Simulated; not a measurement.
## Computed properties of Ti

Ti:
```
CELL_PARAMETERS angstrom
      2.86497     0.00000     0.00000
     -1.43249     2.48114     0.00000
      0.00000     0.00000     4.53063
ATOMIC_POSITIONS crystal
  Ti 0.33333 0.66667 0.75000
  Ti 0.66667 0.33333 0.25000
```

Space group P6_3/mmc (No. 194), hcp (Mg type); conventional cell a = b = 2.865 Å, c = 4.531 Å, α = β = 90.00°, γ = 120.00°.

Method: the unnamed program at the LDA level (PAW). Geometry: relaxed at this level of theory. Other levels are named where they apply.

### Cell and energy

```yaml
volume_per_atom: 16.10 Å³
density: 4.94 g/cm³
```

### Electronic structure

```yaml
electronic_character: metallic (no gap)
Density of states at the Fermi level: 0.88 states/eV per atom (mean over ±0.08 eV)
```

### Mechanics

```yaml
Bulk modulus (Birch–Murnaghan fit): 127 GPa
Pressure derivative B′: 3.5
Elastic constants (relaxed ions, GPa): C11 = 168, C12 = 114, C13 = 92.5, C33 = 205, C44 = 33.3
mechanical_stability: stable (all eigenvalues of C positive)
hill_bulk_and_shear_moduli: 127 and 33.8 GPa
Young's modulus: 93.2 GPa
Poisson's ratio: 0.38
debye_temperature_from_the_elastic_constants: 348 K
```

Measured values beside these (the calculation is for a static lattice, so differences also hold thermal and zero-point effects unless the basis says static lattice):

```tsv
quantity	measured	LDA	basis and source
V (Å³/atom)	17.50	16.10	static lattice; 0 K; as given in K. Lejaeghere, V. Van Speybroeck, G. Van Oost et al., Critical reviews in solid state and materials sciences (2013), arXiv:1204.2733
B₀ (GPa)	108	127	static lattice; 0 K; zero-point energy and finite temperature contributions removed; as given in Vázquez-Parga, Fernández-Martínez, Viñes, J. Chem. Theory Comput. (2023), doi:10.1021/acs.jctc.3c00612
C11 (GPa)	176	168	0 K or low temperature; 4 K; as given in Alberto Ferrari, Malte Schröder, Yury Lysogorskiy et al., Modelling and Simulation in Materials Science and Engineering (2019), arXiv:1905.01197
C12 (GPa)	87.0	114	0 K or low temperature; 4 K; as given in Alberto Ferrari, Malte Schröder, Yury Lysogorskiy et al., Modelling and Simulation in Materials Science and Engineering (2019), arXiv:1905.01197
C13 (GPa)	68.0	92.5	0 K or low temperature; 4 K; as given in Alberto Ferrari, Malte Schröder, Yury Lysogorskiy et al., Modelling and Simulation in Materials Science and Engineering (2019), arXiv:1905.01197
C33 (GPa)	191	205	0 K or low temperature; 4 K; as given in Alberto Ferrari, Malte Schröder, Yury Lysogorskiy et al., Modelling and Simulation in Materials Science and Engineering (2019), arXiv:1905.01197
C44 (GPa)	51.0	33.3	0 K or low temperature; 4 K; as given in Alberto Ferrari, Malte Schröder, Yury Lysogorskiy et al., Modelling and Simulation in Materials Science and Engineering (2019), arXiv:1905.01197
```

Symmetry was held in the LDA relaxation. The run is not spin-polarised. As this level gives no gap, shear constants depend on the k-mesh and smearing (Fermi–Dirac, 0.1 eV here). Axis ratios of metals converge slowly with the k-mesh, so a and c are less sure than the volume.

Potentials: the later of the program's two PAW sets.
